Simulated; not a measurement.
According to plane-wave PAW r²SCAN, LuPd3 in the Cu3Au type structure (Pm-3m) relaxes to a = 4.049 Å. Pd has 12 nearest neighbours from 2.86 Å (cuboctahedral). Against the elements it lies at -0.93 eV/atom, with no fitted shifts.

Electronic character: metallic (no gap).

Measured, for comparison: ΔH_f (eV/atom) -0.92 [room temperature; 298 K; as given in Amanda Wang, Ryan Kingsbury, Matthew McDermott et al., Scientific Reports (2021), doi:10.1038/s41598-021-94550-5] against -0.93. The calculation is for a static lattice.

The workflow started from a Materials Project entry (that database holds measured and hypothetical structures alike); the Crystallography Open Database files this formula in space group No. 221, but the cells were not matched. Whether it is the stable phase at ambient conditions was not checked. The cell was relaxed with r²SCAN under the symmetry of its start; its stability against distortions is not shown here. The run is not spin-polarised. The references are the lowest solids computed at this level, not always the standard phases. Spin–orbit coupling is left out wherever it is not named.

Potentials: the later of the program's two PAW sets.
